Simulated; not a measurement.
# BH₄ (doublet): correlated methods under varied settings at distance H1–H2 along a hydrogen transfer = 1.311 Å

Aim: run BH₄ (doublet) at one geometry under a spread of methods and options, and see what each costs and gives.

Program: an electronic-structure code, Gaussian basis. Level of theory: the settings change from run to run. These are calculated values, not measurements.

5 further runs of the same task are left out: 5 that didn't finish.

## Step 1: The system

The geometry derives from fragments relaxed apart (PBE0/def2-TZVP) and kept rigid, so it is no stationary point. A hydrogen atom is moved between rigid fragments.

5 atoms, charge 0, spin multiplicity 2.

Atoms are counted from 1 here; the program's logs count them from 0.

Bond lengths: H2–B3 1.170 Å, B3–H4 1.191 Å, B3–H5 1.191 Å. Angles: H2–B3–H4 115.3°, H2–B3–H5 115.3°, H4–B3–H5 129.4°.

As a file:

| atom | x (Å) | y (Å) | z (Å) |
| --- | --- | --- | --- |
| H1 | -2.3022 | 0.0000 | 0.0000 |
| H2 | -0.9912 | 0.0000 | 0.0000 |
| B3 | 0.1788 | 0.0000 | 0.0000 |
| H4 | 0.6879 | 0.0000 | 1.0770 |
| H5 | 0.6879 | 0.0000 | -1.0770 |

## Step 2: CCSD(T) on UHF/6-31G

Contents of in.yaml:

```yaml
crystal:
  periodic: [false, false, false]
  atoms:
    - {symbol: H, position_ang: [-2.302209, 0.000000, 0.000000]}
    - {symbol: H, position_ang: [-0.991209, 0.000000, 0.000000]}
    - {symbol: B, position_ang: [0.178791, 0.000000, 0.000000]}
    - {symbol: H, position_ang: [0.687865, 0.000000, 1.077008]}
    - {symbol: H, position_ang: [0.687865, 0.000000, -1.077008]}
basis:
  gaussian: {orbitals: 6-31G}
magnetization: {spin_polarized: true, initial_magnetization: 1}
correlation: {method: ccsd_t, electrons: outside_noble_gas}
scf: {lower_state_search: off}
```

Run with:

```sh
$ dft run in.yaml --threads 1 --pin off --events-out ev --progress --plain --max-ram 2393MiB
```

The program printed (excerpt; [...] marks lines left out):

```text
Functional definition: HF
  name "HF"
  cite "Fock, Z. Phys. 61, 126 (1930) doi:10.1007/BF01340294"
  parent pbe
[...]
254 factors; integrals over basis functions are off by at most 4.2e-4 eV
[...]
mean field -730.71327299 eV, -26.8532174870 hartree, gradient 2.5e-6 eV, S^2 0.755052; 0 other end points of the search recorded, 0 dependent functions left out
1 core orbitals not correlated: weight in the atoms' cores, before any rotation towards them, 1.000 or more for the frozen orbitals, at most 0.000 for the correlated occupied ones
reference -730.71327299 eV, -26.8532174870 hartree; 4, 3 occupied and 12, 13 virtual orbitals, 254 factors
second order -1.53110512 eV of doubles, -0.00000000 eV of singles
cycle   1  -1.87001515 eV  change   -3.4e-1 eV  update   4.0e-2
[...]
cycle   9  -2.01044153 eV  change   -3.3e-6 eV  update   3.3e-6
perturbative correction -0.02405067 eV, -0.0008838459 hartree
Total energy: -732.74776519 eV, -26.9279836965 hartree
Checks for a lower state left out: stability, starts, cluster_reference, orbital_swaps, neighbouring_geometries, increment
```

Run time: 0.36 s. Hardware: 1 thread of Arm Neoverse N1, shared host.

From the report: ⟨S²⟩ of the determinant 0.755 (pure doublet: 0.75); correlation -2.0345 eV; T1 0.007; largest double amplitude 0.05.

## Step 3: MP2 on UHF/6-31G

Changes to in.yaml since step 2:

```diff
@@ -11,3 +11,3 @@
 magnetization: {spin_polarized: true, initial_magnetization: 1}
-correlation: {method: ccsd_t, electrons: outside_noble_gas}
-scf: {lower_state_search: off}
+correlation: {method: mp2, electrons: outside_noble_gas}
+scf: {lower_state_search: light}
```

The command is unchanged.

The program printed:

```text
Functional definition: HF
  name "HF"
  cite "Fock, Z. Phys. 61, 126 (1930) doi:10.1007/BF01340294"
  parent pbe
  exchange = exact_x
  correlation = 0
254 factors; integrals over basis functions are off by at most 4.2e-4 eV
mean field evaluation 1: about -729.6156 eV, gradient 8.5e0 eV
mean field evaluation 2: about -729.6109 eV, gradient 8.5e0 eV
mean field evaluation 4: about -730.6842 eV, gradient 1.1e0 eV
mean field evaluation 8: about -730.7133 eV, gradient 8.0e-3 eV
mean field -730.71327299 eV, -26.8532174870 hartree, gradient 2.5e-6 eV, S^2 0.755052; 0 other end points of the search recorded, 0 dependent functions left out
1 core orbitals not correlated: weight in the atoms' cores, before any rotation towards them, 1.000 or more for the frozen orbitals, at most 0.000 for the correlated occupied ones
reference -730.71327299 eV, -26.8532174870 hartree; 4, 3 occupied and 12, 13 virtual orbitals, 254 factors
second order -1.53110512 eV of doubles, -0.00000000 eV of singles
Total energy: -732.24437811 eV, -26.9094845624 hartree
```

Wall time 0.12 s (1 thread of Arm Neoverse N1, shared host).

From the report: ⟨S²⟩ of the determinant 0.755 (pure doublet: 0.75).

## Step 4: CCSDT on UHF/def2-mTZVP

Changes to in.yaml since step 3:

```diff
@@ -9,5 +9,5 @@
 basis:
-  gaussian: {orbitals: 6-31G}
+  gaussian: {orbitals: def2-mTZVP}
 magnetization: {spin_polarized: true, initial_magnetization: 1}
-correlation: {method: mp2, electrons: outside_noble_gas}
-scf: {lower_state_search: light}
+hamiltonian: {pseudopotentials: {relativity: none}}
+correlation: {method: ccsdt, electrons: outside_noble_gas}
```

Launched as before.

The program printed (excerpt; [...] marks lines left out):

```text
Functional definition: HF
  name "HF"
  cite "Fock, Z. Phys. 61, 126 (1930) doi:10.1007/BF01340294"
  parent pbe
[...]
543 factors; integrals over basis functions are off by at most 2.4e-7 eV
[...]
mean field -731.25536489 eV, -26.8731389970 hartree, gradient 2.4e-6 eV, S^2 0.756100; 0 other end points of the search recorded, 0 dependent functions left out
1 core orbitals not correlated: weight in the atoms' cores, before any rotation towards them, 1.000 or more for the frozen orbitals, at most 0.000 for the correlated occupied ones
reference -731.25536489 eV, -26.8731389970 hartree; 4, 3 occupied and 26, 27 virtual orbitals, 543 factors
second order -2.10926362 eV of doubles, -0.00000000 eV of singles
cycle   1  -2.48498219 eV  change   -3.8e-1 eV  update   4.7e-2
[...]
cycle  14  -2.70518104 eV  change    4.1e-7 eV  update   1.8e-7
Total energy: -733.96054593 eV, -26.9725525668 hartree
```

Wall time 2.9 s (1 thread of Arm Neoverse N1, shared host).

From the report: ⟨S²⟩ of the determinant 0.756 (pure doublet: 0.75); correlation -2.7052 eV; T1 0.010; largest double amplitude 0.04.

## Step 5: CCSDT/6-31G

Changes to in.yaml since step 4:

```diff
@@ -9,5 +9,5 @@
 basis:
-  gaussian: {orbitals: def2-mTZVP}
+  gaussian: {orbitals: 6-31G}
 magnetization: {spin_polarized: true, initial_magnetization: 1}
-hamiltonian: {pseudopotentials: {relativity: none}}
+hamiltonian: {xc: {name: PBE0}}
 correlation: {method: ccsdt, electrons: outside_noble_gas}
```

Launched as before.

The program printed (excerpt; [...] marks lines left out):

```text
Functional definition: PBE0
  name "PBE0"
  cite "Adamo & Barone, J. Chem. Phys. 110, 6158 (1999) doi:10.1063/1.478522"
  cite "Perdew, Burke & Ernzerhof, Phys. Rev. Lett. 77, 3865 (1996) doi:10.1103/PhysRevLett.77.3865"
  parent pbe
[...]
383 factors; integrals over basis functions are off by at most 1.5e-7 eV
[...]
mean field -735.71044332 eV, -27.0368601097 hartree, gradient 6.3e-6 eV, S^2 0.752401; 0 other end points of the search recorded, 0 dependent functions left out
1 core orbitals not correlated: weight in the atoms' cores, before any rotation towards them, 1.000 or more for the frozen orbitals, at most 0.000 for the correlated occupied ones
reference -730.61300876 eV, -26.8495328448 hartree; 4, 3 occupied and 12, 13 virtual orbitals, 383 factors
second order -1.57373009 eV of doubles, -0.06171066 eV of singles
cycle   1  -1.96737714 eV  change   -3.3e-1 eV  update   4.1e-2
[...]
cycle  11  -2.12954292 eV  change    3.3e-9 eV  update   6.8e-7
Total energy: -732.74255168 eV, -26.9277921035 hartree
```

Run time: 1.6 s. Hardware: 1 thread of Arm Neoverse N1, shared host.

From the report: ⟨S²⟩ of the determinant 0.752 (pure doublet: 0.75); correlation -2.1295 eV; T1 0.013; largest double amplitude 0.05. The orbitals are Kohn-Sham ones, so correlation energy and T1 don't compare with those on Hartree-Fock orbitals.

## Step 6: CCSD on UHF/6-31G

Changes to in.yaml since step 5:

```diff
@@ -9,5 +9,5 @@
 basis:
-  gaussian: {orbitals: 6-31G}
+  gaussian: {orbitals: 6-31G, fitting: {mean_field: def2-universal-jkfit}}
 magnetization: {spin_polarized: true, initial_magnetization: 1}
-hamiltonian: {xc: {name: PBE0}}
-correlation: {method: ccsdt, electrons: outside_noble_gas}
+correlation: {method: ccsd, electrons: outside_noble_gas}
+scf: {lower_state_search: full}
```

The command is unchanged.

The program printed (excerpt; [...] marks lines left out):

```text
Functional definition: HF
  name "HF"
  cite "Fock, Z. Phys. 61, 126 (1930) doi:10.1007/BF01340294"
  parent pbe
[...]
147 factors; integrals over basis functions are off by at most 1.1e-1 eV
[...]
mean field -730.71318899 eV, -26.8532144003 hartree, gradient 1.6e-6 eV, S^2 0.755054; 2 other end points of the search recorded, 0 dependent functions left out
1 core orbitals not correlated: weight in the atoms' cores, before any rotation towards them, 1.000 or more for the frozen orbitals, at most 0.000 for the correlated occupied ones
reference -730.71318899 eV, -26.8532144003 hartree; 4, 3 occupied and 12, 13 virtual orbitals, 147 factors
second order -1.52920365 eV of doubles, -0.00000000 eV of singles
cycle   1  -1.86921260 eV  change   -3.4e-1 eV  update   4.0e-2
[...]
cycle   9  -2.01039012 eV  change   -3.5e-6 eV  update   3.3e-6
Total energy: -732.72357911 eV, -26.9270948745 hartree
```

Wall time 0.33 s (1 thread of Arm Neoverse N1, shared host).

From the report: ⟨S²⟩ of the determinant 0.755 (pure doublet: 0.75); correlation -2.0104 eV; T1 0.007; largest double amplitude 0.05.

## Step 7: NEVPT2(3,4)/def2-mTZVP

Contents of in.yaml:

```yaml
crystal:
  periodic: [false, false, false]
  atoms:
    - {symbol: H, position_ang: [-2.302209, 0.000000, 0.000000]}
    - {symbol: H, position_ang: [-0.991209, 0.000000, 0.000000]}
    - {symbol: B, position_ang: [0.178791, 0.000000, 0.000000]}
    - {symbol: H, position_ang: [0.687865, 0.000000, 1.077008]}
    - {symbol: H, position_ang: [0.687865, 0.000000, -1.077008]}
basis:
  gaussian: {orbitals: def2-mTZVP}
magnetization: {spin_polarized: false, initial_magnetization: 1}
correlation: {method: sc_nevpt2, electrons: all, active_space: {window: {electrons: 3, orbitals: 4}, states: [{multiplicity: 2, weights: [1, 1]}], root: 0}}
scf: {lower_state_search: off}
output: {forces: true}
```

The command is unchanged.

The program printed (excerpt; [...] marks lines left out):

```text
Functional definition: HF
  name "HF"
  cite "Fock, Z. Phys. 61, 126 (1930) doi:10.1007/BF01340294"
  parent pbe
[...]
543 factors; integrals over basis functions are off by at most 2.4e-7 eV
[...]
mean field -731.20428039 eV, -26.8712616763 hartree, gradient 1.9e-6 eV, S^2 0.750000; 0 other end points of the search recorded, 0 dependent functions left out
reference -731.20428039 eV, -26.8712616763 hartree; 5, 4 occupied and 26, 27 virtual orbitals, 543 factors
state -731.47530424 eV, -26.8812216190 hartree
state -728.19084416 eV, -26.7605199376 hartree
state -731.47530424 eV, -26.8812216190 hartree; corrected -733.83788942 eV, -26.9680450231 hartree
state -728.19084416 eV, -26.7605199376 hartree; corrected -730.73891071 eV, -26.8541596559 hartree
[...]
Total energy: -733.83788942 eV, -26.9680450231 hartree
Atom 0 at    -2.302209     0.000000     0.000000 Å, force    -1.104674     0.000000     0.000000 eV/Å
Atom 1 at    -0.991209     0.000000     0.000000 Å, force    -0.295678    -0.000000    -0.000000 eV/Å
Atom 2 at     0.178791     0.000000     0.000000 Å, force     0.816095     0.000000    -0.000000 eV/Å
Atom 3 at     0.687865     0.000000     1.077008 Å, force     0.292128    -0.000000    -0.429716 eV/Å
Atom 4 at     0.687865     0.000000    -1.077008 Å, force     0.292128    -0.000000     0.429716 eV/Å
Dipole moment:     0.111186     0.000000    -0.000000 e Å
Checks for a lower state left out: stability, starts, cluster_reference, orbital_swaps, neighbouring_geometries, increment
```

Run time: 0.87 s. Hardware: 1 thread of Arm Neoverse N1, shared host.

From the report: 12 determinants; active occupations (of the averaged states) 1.86, 0.63, 0.50, 0.01.

## Step 8: CISD/pcseg-2

Contents of in.yaml:

```yaml
crystal:
  periodic: [false, false, false]
  atoms:
    - {symbol: H, position_ang: [-2.302209, 0.000000, 0.000000]}
    - {symbol: H, position_ang: [-0.991209, 0.000000, 0.000000]}
    - {symbol: B, position_ang: [0.178791, 0.000000, 0.000000]}
    - {symbol: H, position_ang: [0.687865, 0.000000, 1.077008]}
    - {symbol: H, position_ang: [0.687865, 0.000000, -1.077008]}
basis:
  gaussian: {orbitals: pcseg-2, fitting: {mean_field: def2-universal-jkfit}}
magnetization: {spin_polarized: false, initial_magnetization: 1}
hamiltonian: {pseudopotentials: {relativity: scalar}}
correlation: {active_space: {ras: {orbitals: [3, 1, 81], electrons: 7, max_holes: 2, max_particles: 2}, fixed_orbitals: true}}
accuracy: high
```

The command is unchanged.

The program printed:

```text
Functional definition: HF
  name "HF"
  cite "Fock, Z. Phys. 61, 126 (1930) doi:10.1007/BF01340294"
  parent pbe
  exchange = exact_x
  correlation = 0
147 factors; integrals over basis functions are off by at most 1.4e0 eV
mean field evaluation 1: about -730.3559 eV, gradient 1.1e1 eV
mean field evaluation 2: about -731.2956 eV, gradient 3.7e0 eV
mean field evaluation 4: about -731.5003 eV, gradient 3.2e-1 eV
mean field evaluation 8: about -731.5013 eV, gradient 2.1e-8 eV
mean field -731.50130124 eV, -26.8821769912 hartree, gradient 2.1e-8 eV, S^2 0.750000; 0 other end points of the search recorded, 0 dependent functions left out
reference -731.50130124 eV, -26.8821769912 hartree; 5, 4 occupied and 81, 82 virtual orbitals, 147 factors
state -735.26663373 eV, -27.0205504078 hartree
Total energy: -735.26663373 eV, -27.0205504078 hartree
Relativity: scalar
```

Run time: 8 s. Hardware: 1 thread of Arm Neoverse N1, shared host; peak memory 0.26 GiB.

From the report: 44,770 determinants.

## Step 9: MRCISD+Q(relaxed)(5,7)/6-31G

Contents of in.yaml:

```yaml
crystal:
  periodic: [false, false, false]
  atoms:
    - {symbol: H, position_ang: [-2.302209, 0.000000, 0.000000]}
    - {symbol: H, position_ang: [-0.991209, 0.000000, 0.000000]}
    - {symbol: B, position_ang: [0.178791, 0.000000, 0.000000]}
    - {symbol: H, position_ang: [0.687865, 0.000000, 1.077008]}
    - {symbol: H, position_ang: [0.687865, 0.000000, -1.077008]}
basis:
  gaussian: {orbitals: 6-31G}
magnetization: {spin_polarized: false, initial_magnetization: 1}
correlation: {method: fic_mrcisd_q_relaxed, electrons: valence, active_space: {window: {electrons: 5, orbitals: 7}, states: [{multiplicity: 2, weights: [1, 0.5]}, {multiplicity: 4, weights: [1]}]}}
```

Launched as before.

The program printed (excerpt; [...] marks lines left out):

```text
Functional definition: HF
  name "HF"
  cite "Fock, Z. Phys. 61, 126 (1930) doi:10.1007/BF01340294"
  parent pbe
[...]
383 factors; integrals over basis functions are off by at most 1.5e-7 eV
[...]
mean field -730.66806988 eV, -26.8515563035 hartree, gradient 1.7e-6 eV, S^2 0.750000; 0 other end points of the search recorded, 0 dependent functions left out
reference -730.66806988 eV, -26.8515563035 hartree; 5, 4 occupied and 12, 13 virtual orbitals, 383 factors
state -731.58493408 eV, -26.8852504414 hartree
state -728.23184043 eV, -26.7620265227 hartree
contracted CI cycle   1: correlation -0.00000000 eV, -0.0000000000 hartree, residual 7.61e0 eV
contracted CI cycle   2: correlation -1.07972391 eV, -0.0396791220 hartree, residual 1.74e0 eV
contracted CI cycle   3: correlation -1.13488563 eV, -0.0417062777 hartree, residual 6.72e-1 eV
contracted CI cycle   4: correlation -1.14345124 eV, -0.0420210578 hartree, residual 2.62e-1 eV
[...]
contracted CI cycle  10: correlation -1.31410372 eV, -0.0482924209 hartree, residual 4.60e-2 eV
contracted CI cycle  11: correlation -1.31416022 eV, -0.0482944973 hartree, residual 2.34e-2 eV
contracted CI cycle  12: correlation -1.31417161 eV, -0.0482949160 hartree, residual 7.93e-3 eV
contracted CI cycle  13: correlation -1.31417291 eV, -0.0482949637 hartree, residual 2.75e-3 eV
contracted CI cycle  14: correlation -1.31417307 eV, -0.0482949694 hartree, residual 1.05e-3 eV
state -725.68211663 eV, -26.6683259012 hartree; corrected -727.04395164 eV, -26.7183724146 hartree
state -731.60730169 eV, -26.8860724359 hartree; corrected -732.75912124 eV, -26.9284010237 hartree
state -728.15858899 eV, -26.7593345817 hartree; corrected -729.65589324 eV, -26.8143594982 hartree
state -725.68211663 eV, -26.6683259012 hartree; corrected -727.04395164 eV, -26.7183724146 hartree
WARN: the results are in doubt because another end's mean lies 0.003 eV lower, and its corrected mean 0.002 eV higher
Total energy: -729.85240780 eV, -26.8215812750 hartree
In doubt: another end's mean lies 0.003 eV lower, and its corrected mean 0.002 eV higher
```

Wall time 12 s (1 thread of Arm Neoverse N1, shared host).

From the report: 390 determinants; active occupations (of the averaged states) 1.97, 1.53, 0.86, 0.60, 0.02, 0.01, 0.00. Mind the lines of doubt at the end of the log.

## Step 10: The runs in one table

Where basis and cores are those of an earlier FCI/6-31G run (-732.7563 eV), and the state is the same kind, the miss against it is given. † marks a result that the program doubts.

```
                                                  level         correlated  functions  energy (eV)  from FCI (meV)    time
                                   CCSD(T) on UHF/6-31G  outside noble gas         17    -732.7478             8.5  0.36 s
                                       MP2 on UHF/6-31G  outside noble gas         17    -732.2444           511.9  0.12 s
                                CCSDT on UHF/def2-mTZVP  outside noble gas         31    -733.9605                   2.9 s
                         CCSDT/6-31G (on PBE0 orbitals)  outside noble gas         17    -732.7426            13.7   1.6 s
                                      CCSD on UHF/6-31G  outside noble gas         17    -732.7236            32.7  0.33 s
     NEVPT2(3,4)/def2-mTZVP (lowest root of an average)                all         31    -733.8379                  0.87 s
                          CISD/pcseg-2 (relativity set)            valence         86    -735.2666                     8 s
MRCISD+Q(relaxed)(5,7)/6-31G (mean of several states) †            valence         17    -729.8524                    12 s
```

## Step 11: Results

| quantity | value |
| --- | --- |
| runs | 8 |
| quickest | MP2 on UHF/6-31G, 0.12 s |
| slowest | MRCISD+Q(relaxed)(5,7)/6-31G (mean of several states) †, 12 s |

What this shows: Total energies in different bases, with other cores or another treatment of relativity can't be set against each other. MRCISD+Q(relaxed)(5,7)/6-31G (mean of several states) † took 96 times as long as MP2 on UHF/6-31G; the jobs differ in more than the method. Among the correlated runs with a miss given, it spans +9 to +512 meV. Cores frozen from Kohn-Sham orbitals shift the total energy.
